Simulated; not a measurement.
Rock-salt SrSe, treated with PBE-D3(BJ) (PAW).

Run with plane-wave cutoff 520 eV, 10×10×10 k mesh, Fermi–Dirac smearing 0.01 eV, scalar-relativistic PAW data made under PBE.

Energies at three volumes about the minimum:

```json
[
 {"V (Å³/atom)": "29.353", "E − E_lowest (meV/atom)": "1.75"},
 {"V (Å³/atom)": "29.952", "E − E_lowest (meV/atom)": "0.00"},
 {"V (Å³/atom)": "30.551", "E − E_lowest (meV/atom)": "1.62"}
]
```

Question: Fit a parabola by hand: where is the minimum, what lattice constant follows, and what is the bulk modulus?

Answer: Slopes: (0.00 − 1.75)/(29.952 − 29.353) = -2.922 and (1.62 − 0.00)/(30.551 − 29.952) = 2.705 meV/Å³. Curvature E″ = 2 × (2.705 − (-2.922))/(30.551 − 29.353) = 9.394 meV/Å⁶. From the middle of the first interval, the slope vanishes at V0 = 29.6525 − (-2.922)/9.394 = 29.964 Å³/atom. B = V0 E″ = 29.964 × 9.394 meV/Å³ × 0.1602 GPa per meV/Å³ = 45.1 GPa. With 8 atoms in the cube, a = (8 × 29.964)^(1/3) = 6.212 Å. The full Birch–Murnaghan fit to all volumes gives V0 = 29.954 Å³/atom and B0 = 45.0 GPa.

Measured, for comparison: lattice constant a 6.234 Å (room temperature, no zero-point or thermal correction; as tabulated in Lucero et al. (2012), arXiv:1111.4515).
